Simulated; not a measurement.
We consider cubic ReO3, described by rVV10 (PAW).

Settings: plane-wave cutoff 520 eV, 14×14×14 k mesh, Fermi–Dirac smearing 0.05 eV, no spin polarisation, scalar-relativistic PAW data made under PBE.

A third-order Birch–Murnaghan fit to the energies gives V0 = 13.652 Å³/atom, B0 = 234 GPa, B′ = 4.6.

```
V (Å³/atom)  P (GPa)
-----------  -------
12.833         16.70
13.106             …
13.379             …
13.652          0.00
13.925         -4.43
14.198             …
14.471             …
```

Estimate the withheld pressures from this fit; the answers are the runs' own values.


- 13.106, P (GPa): 10.50
- 13.379, P (GPa): 4.95
- 14.198, P (GPa): -8.38
- 14.471, P (GPa): -11.91

The formula P = (3/2) B0 (x^(7/3) − x^(5/3)) [1 + (3/4)(B′ − 4)(x^(2/3) − 1)] with x = V0/V meets the computed pressures within 0.02 GPa when these rounded values are put in.

Measured, for comparison: equilibrium volume per atom 13.18 Å³/atom (12 K, zero-point motion not removed; as tabulated in Božin et al. (2012), arXiv:1206.7116). Computed (rounded) less measured: equilibrium volume per atom +3.6 %.

Spin–orbit coupling is not included.

The computed numbers hold no vibrational or temperature effects.

Computing time: roughly 60 core-seconds.

The program is a first-principles code.
